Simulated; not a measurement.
**C₃H₅O radical: a spread of methods and bases**

How do the results and run time of C₃H₅O radical respond when the settings are drawn wide?

Program: an electronic-structure code, Gaussian basis. Level of theory: the settings change from run to run. These are calculated values, not measurements.

5 further runs of the same task are left out: 4 for a known fault of the program, 1 that didn't finish.

**1. The molecule**

The structure was relaxed beforehand with PBE0-D4 in a triple-zeta def2 set.

SMILES `[CH2]OC=C`, 9 atoms, charge 0, spin multiplicity 2.

Atoms are counted from 1 here; the program's logs count them from 0.

Bond lengths: C1–O2 1.351 Å, C1–H5 1.078 Å, C1–H6 1.083 Å, O2–C3 1.355 Å, C3–C4 1.324 Å, C3–H7 1.087 Å, C4–H8 1.080 Å, C4–H9 1.082 Å. Angles: O2–C1–H5 114.0°, O2–C1–H6 118.6°, H5–C1–H6 122.9°, C1–O2–C3 118.2°, O2–C3–C4 121.9°, O2–C3–H7 115.0°, C4–C3–H7 123.1°, C3–C4–H8 119.5°, C3–C4–H9 121.5°, H8–C4–H9 119.0°.

**2. PBE/x2c-TZVPPall**

This run has charge -1, multiplicity 1, a grid of angular degree 23.

Input file in.yaml:

```yaml
crystal:
  periodic: [false, false, false]
  atoms:
    - {symbol: C, position_ang: [-0.140407, 1.803807, -0.142057]}
    - {symbol: O, position_ang: [0.253509, 0.580147, -0.556480]}
    - {symbol: C, position_ang: [-0.009715, -0.482002, 0.241796]}
    - {symbol: C, position_ang: [0.367686, -1.709413, -0.080688]}
    - {symbol: H, position_ang: [-0.005264, 2.580255, -0.878247]}
    - {symbol: H, position_ang: [-0.870959, 1.870289, 0.655326]}
    - {symbol: H, position_ang: [-0.548857, -0.247327, 1.156533]}
    - {symbol: H, position_ang: [0.133898, -2.529400, 0.582637]}
    - {symbol: H, position_ang: [0.908508, -1.912556, -0.995919]}
basis:
  gaussian: {orbitals: x2c-TZVPPall, final_grid: {core_spheres: 8, valence_spheres: 7, degree: 23}}
total_charge: -1
hamiltonian: {xc: {name: PBE}}
output: {forces: true}
```

On the command line:

```sh
$ dft run in.yaml --threads 2 --pin off --events-out ev --progress --plain --max-ram 32768MiB --backend cpu
```

What it wrote (excerpt; [...] marks lines left out):

```text
Functional definition: PBE
  name "PBE"
  cite "Perdew, Burke & Ernzerhof, Phys. Rev. Lett. 77, 3865 (1996) doi:10.1103/PhysRevLett.77.3865"
  parent pbe
[...]
986 factors; their error is unknown
[...]
mean field -5234.47694014 eV, -192.3634794943 hartree, gradient 3.8e-5 eV, S^2 0.000000; 1 other end points of the search recorded, 0 dependent functions left out
[...]
reference -5234.47697039 eV, -192.3634806060 hartree; 16, 16 occupied and 178, 178 virtual orbitals, 986 factors
Total energy: -5234.47697039 eV, -192.3634806060 hartree
Relativity: scalar
Atom 0 at    -0.140407     1.803807    -0.142057 Å, force     0.159885     2.989044     0.971300 eV/Å
Atom 1 at     0.253509     0.580147    -0.556480 Å, force    -0.023579    -3.396982     0.592409 eV/Å
Atom 2 at    -0.009715    -0.482002     0.241796 Å, force     0.028316     3.044650    -1.097109 eV/Å
Atom 3 at     0.367686    -1.709413    -0.080688 Å, force     0.585197    -2.506239    -0.331757 eV/Å
Atom 4 at    -0.005264     2.580255    -0.878247 Å, force    -0.260654     0.167524    -0.310908 eV/Å
Atom 5 at    -0.870959     1.870289     0.655326 Å, force    -0.463134     0.002511    -0.023576 eV/Å
Atom 6 at    -0.548857    -0.247327     1.156533 Å, force    -0.137825     0.122184     0.280037 eV/Å
Atom 7 at     0.133898    -2.529400     0.582637 Å, force    -0.006981    -0.300341     0.134539 eV/Å
Atom 8 at     0.908508    -1.912556    -0.995919 Å, force     0.118776    -0.122352    -0.214934 eV/Å
Dipole moment:    -0.089079    -0.610478     0.056652 e Å
```

Wall time 5.5 s (2 threads, shared host).

Largest force 3.448 eV/Å.

**3. revPBE/x2c-TZVPPall**

Options: atoms shaken by 0.08 Å, D3(BJ) with three-body dispersion.

Input file in.yaml:

```yaml
crystal:
  periodic: [false, false, false]
  atoms:
    - {symbol: C, position_ang: [-0.046646, 1.940596, -0.188890]}
    - {symbol: O, position_ang: [0.319374, 0.620207, -0.439304]}
    - {symbol: C, position_ang: [-0.048276, -0.509412, 0.272965]}
    - {symbol: C, position_ang: [0.382758, -1.668631, -0.149673]}
    - {symbol: H, position_ang: [0.058829, 2.565430, -0.950723]}
    - {symbol: H, position_ang: [-0.833524, 1.854513, 0.614130]}
    - {symbol: H, position_ang: [-0.440743, -0.150445, 1.074708]}
    - {symbol: H, position_ang: [0.088875, -2.513965, 0.548344]}
    - {symbol: H, position_ang: [0.988597, -1.969699, -1.026338]}
basis:
  gaussian: {orbitals: x2c-TZVPPall}
magnetization: {spin_polarized: true, initial_magnetization: 1}
hamiltonian: {xc: {name: revPBE}, dispersion: d3bjatm}
output: {forces: true}
```

Same command.

What it wrote (excerpt; [...] marks lines left out):

```text
Functional definition: revPBE
  name "revPBE"
  cite "Zhang & Yang, Phys. Rev. Lett. 80, 890 (1998) doi:10.1103/PhysRevLett.80.890"
  cite "Perdew, Burke & Ernzerhof, Phys. Rev. Lett. 77, 3865 (1996) doi:10.1103/PhysRevLett.77.3865"
[...]
986 factors; their error is unknown
[...]
mean field -5238.90026803 eV, -192.5260337959 hartree, gradient 6.7e-5 eV, S^2 0.754123; 0 other end points of the search recorded, 0 dependent functions left out
[...]
reference -5238.90031756 eV, -192.5260356162 hartree; 16, 15 occupied and 178, 179 virtual orbitals, 986 factors
Total energy: -5239.25639732 eV, -192.5391213060 hartree
Relativity: scalar
Atom 0 at    -0.046646     1.940596    -0.188890 Å, force    -1.585291    -5.323806     5.201105 eV/Å
Atom 1 at     0.319374     0.620207    -0.439304 Å, force     1.169374     0.865402    -2.289940 eV/Å
Atom 2 at    -0.048276    -0.509412     0.272965 Å, force     3.020515     1.719032    -5.169019 eV/Å
Atom 3 at     0.382758    -1.668631    -0.149673 Å, force    -0.141828    -3.643467     1.010961 eV/Å
Atom 4 at     0.058829     2.565430    -0.950723 Å, force     0.341164     2.723501    -3.258205 eV/Å
Atom 5 at    -0.833524     1.854513     0.614130 Å, force     0.455760     1.382566    -0.759020 eV/Å
Atom 6 at    -0.440743    -0.150445     1.074708 Å, force    -3.187291     0.856675     5.755613 eV/Å
Atom 7 at     0.088875    -2.513965     0.548344 Å, force     0.411963     0.684819    -0.893311 eV/Å
Atom 8 at     0.988597    -1.969699    -1.026338 Å, force    -0.484366     0.735278     0.401816 eV/Å
Dipole moment:    -0.135793    -0.034367     0.091021 e Å
```

It took 5.5 s on 2 threads, shared host.

Largest force 7.610 eV/Å, dipole 0.80 D, ⟨S²⟩ 0.754.

**4. r2SCAN50/STO-3G**

This run has D3(BJ) with three-body dispersion.

Input file in.yaml:

```yaml
crystal:
  periodic: [false, false, false]
  atoms:
    - {symbol: C, position_ang: [-0.140407, 1.803807, -0.142057]}
    - {symbol: O, position_ang: [0.253509, 0.580147, -0.556480]}
    - {symbol: C, position_ang: [-0.009715, -0.482002, 0.241796]}
    - {symbol: C, position_ang: [0.367686, -1.709413, -0.080688]}
    - {symbol: H, position_ang: [-0.005264, 2.580255, -0.878247]}
    - {symbol: H, position_ang: [-0.870959, 1.870289, 0.655326]}
    - {symbol: H, position_ang: [-0.548857, -0.247327, 1.156533]}
    - {symbol: H, position_ang: [0.133898, -2.529400, 0.582637]}
    - {symbol: H, position_ang: [0.908508, -1.912556, -0.995919]}
basis:
  gaussian: {orbitals: STO-3G}
magnetization: {spin_polarized: true, initial_magnetization: 1}
hamiltonian: {xc: {name: r2SCAN50}, dispersion: d3bjatm}
output: {forces: true}
```

Same command.

What it wrote (excerpt; [...] marks lines left out):

```text
Functional definition: r2SCAN50
  name "r2SCAN50"
  cite "Bursch, Neugebauer, Ehlert & Grimme, J. Chem. Phys. 156, 134105 (2022) doi:10.1063/5.0086040"
  cite "Furness, Kaplan, Ning, Perdew & Sun, J. Phys. Chem. Lett. 11, 8208 (2020) doi:10.1021/acs.jpclett.0c02405"
  cite "Furness, Kaplan, Ning, Perdew & Sun, J. Phys. Chem. Lett. 11, 9248 (2020) doi:10.1021/acs.jpclett.0c03077"
  parent r2scan
[...]
347 factors; integrals over basis functions are off by at most 5.0e-5 eV
[...]
mean field -5166.33807601 eV, -189.8594224238 hartree, gradient 4.9e-5 eV, S^2 0.777150; 2 other end points of the search recorded, 0 dependent functions left out
[...]
reference -5166.33807942 eV, -189.8594225488 hartree; 16, 15 occupied and 9, 10 virtual orbitals, 347 factors
Total energy: -5166.38304268 eV, -189.8610749183 hartree
Atom 0 at    -0.140407     1.803807    -0.142057 Å, force    -0.299888     0.904214     0.921847 eV/Å
Atom 1 at     0.253509     0.580147    -0.556480 Å, force     1.106872    -0.237756    -2.113460 eV/Å
Atom 2 at    -0.009715    -0.482002     0.241796 Å, force    -0.374592    -0.823867     0.996549 eV/Å
Atom 3 at     0.367686    -1.709413    -0.080688 Å, force     0.003553    -0.076460     0.031466 eV/Å
Atom 4 at    -0.005264     2.580255    -0.878247 Å, force    -0.107062     0.243959    -0.159238 eV/Å
Atom 5 at    -0.870959     1.870289     0.655326 Å, force    -0.181938     0.199533     0.057133 eV/Å
Atom 6 at    -0.548857    -0.247327     1.156533 Å, force    -0.161049    -0.119675     0.275340 eV/Å
Atom 7 at     0.133898    -2.529400     0.582637 Å, force     0.045708    -0.054567    -0.070439 eV/Å
Atom 8 at     0.908508    -1.912556    -0.995919 Å, force    -0.031603    -0.035380     0.060802 eV/Å
Dipole moment:    -0.150215     0.044719     0.155642 e Å
```

Wall time 2.5 s (2 threads, shared host).

Largest force 2.398 eV/Å, dipole 1.06 D, ⟨S²⟩ 0.777.

**5. revPBE/aug-cc-pVDZ**

Set apart from the defaults: charge +1, multiplicity 1, D3(BJ) with three-body dispersion.

Changes to in.yaml since step 4:

```diff
@@ -13,5 +13,5 @@
 basis:
-  gaussian: {orbitals: STO-3G}
-magnetization: {spin_polarized: true, initial_magnetization: 1}
-hamiltonian: {xc: {name: r2SCAN50}, dispersion: d3bjatm}
+  gaussian: {orbitals: aug-cc-pVDZ}
+total_charge: 1
+hamiltonian: {xc: {name: revPBE}, dispersion: d3bjatm}
 output: {forces: true}
```

Same command.

What it wrote (excerpt; [...] marks lines left out):

```text
Functional definition: revPBE
  name "revPBE"
  cite "Zhang & Yang, Phys. Rev. Lett. 80, 890 (1998) doi:10.1103/PhysRevLett.80.890"
  cite "Perdew, Burke & Ernzerhof, Phys. Rev. Lett. 77, 3865 (1996) doi:10.1103/PhysRevLett.77.3865"
[...]
1183 factors; their error is unknown
[...]
mean field -5228.67594043 eV, -192.1502966869 hartree, gradient 2.9e-5 eV, S^2 0.000000; 0 other end points of the search recorded, 0 dependent functions left out
[...]
reference -5228.67601247 eV, -192.1502993342 hartree; 15, 15 occupied and 122, 122 virtual orbitals, 1183 factors
Total energy: -5229.03430436 eV, -192.1634663186 hartree
Atom 0 at    -0.140407     1.803807    -0.142057 Å, force    -0.001925    -3.156341    -1.976319 eV/Å
Atom 1 at     0.253509     0.580147    -0.556480 Å, force    -0.210467     3.786288     0.424175 eV/Å
Atom 2 at    -0.009715    -0.482002     0.241796 Å, force    -0.879642    -0.113414     1.511946 eV/Å
Atom 3 at     0.367686    -1.709413    -0.080688 Å, force     0.546225    -0.693575    -0.760988 eV/Å
Atom 4 at    -0.005264     2.580255    -0.878247 Å, force     0.591325     0.583011    -0.348220 eV/Å
Atom 5 at    -0.870959     1.870289     0.655326 Å, force     0.023148     0.081038     0.917142 eV/Å
Atom 6 at    -0.548857    -0.247327     1.156533 Å, force    -0.222063     0.122103     0.349482 eV/Å
Atom 7 at     0.133898    -2.529400     0.582637 Å, force    -0.141647    -0.422916     0.351129 eV/Å
Atom 8 at     0.908508    -1.912556    -0.995919 Å, force     0.295047    -0.186192    -0.468348 eV/Å
Dipole moment:    -0.196556     0.391128     0.168983 e Å
```

Wall time 3.2 s (2 threads, shared host).

Largest force 3.816 eV/Å.

**6. PBE/cc-pVTZ-DK**

Options: a point charge of -1.00 e beside it, D4 dispersion.

Changes to in.yaml since step 5:

```diff
@@ -13,5 +13,5 @@
 basis:
-  gaussian: {orbitals: aug-cc-pVDZ}
-total_charge: 1
-hamiltonian: {xc: {name: revPBE}, dispersion: d3bjatm}
+  gaussian: {orbitals: cc-pVTZ-DK, point_charges: [{charge: -1.00, position_ang: [4.416, 0.447, -0.308]}]}
+magnetization: {spin_polarized: true, initial_magnetization: 1}
+hamiltonian: {xc: {name: PBE}, dispersion: d4}
 output: {forces: true}
```

Launched as before.

What it wrote (excerpt; [...] marks lines left out):

```text
Functional definition: PBE
  name "PBE"
  cite "Perdew, Burke & Ernzerhof, Phys. Rev. Lett. 77, 3865 (1996) doi:10.1103/PhysRevLett.77.3865"
  parent pbe
[...]
962 factors; their error is unknown
[...]
mean field -5234.79522938 eV, -192.3751764080 hartree, gradient 5.0e-5 eV, S^2 0.753554; 0 other end points of the search recorded, 0 dependent functions left out
[...]
reference -5234.79526492 eV, -192.3751777140 hartree; 16, 15 occupied and 174, 175 virtual orbitals, 962 factors
Total energy: -5234.92112617 eV, -192.3798030297 hartree
Relativity: scalar
Atom 0 at    -0.140407     1.803807    -0.142057 Å, force    -0.030463     0.141041    -0.047441 eV/Å
Atom 1 at     0.253509     0.580147    -0.556480 Å, force     0.080291     0.035706    -0.246362 eV/Å
Atom 2 at    -0.009715    -0.482002     0.241796 Å, force    -0.073177     0.213862     0.111467 eV/Å
Atom 3 at     0.367686    -1.709413    -0.080688 Å, force    -0.000971    -0.475874    -0.221816 eV/Å
Atom 4 at    -0.005264     2.580255    -0.878247 Å, force     0.089084     0.161530    -0.130188 eV/Å
Atom 5 at    -0.870959     1.870289     0.655326 Å, force    -0.161639     0.021438     0.230401 eV/Å
Atom 6 at    -0.548857    -0.247327     1.156533 Å, force    -0.093840     0.084533     0.254839 eV/Å
Atom 7 at     0.133898    -2.529400     0.582637 Å, force    -0.034891    -0.174466     0.161252 eV/Å
Atom 8 at     0.908508    -1.912556    -0.995919 Å, force     0.205236     0.001270    -0.105574 eV/Å
Dipole moment:     0.032664     0.014940     0.094592 e Å
```

It took 5.5 s on 2 threads, shared host.

Largest force 0.525 eV/Å, dipole 0.49 D, ⟨S²⟩ 0.754.

[end of part 1 of 2]
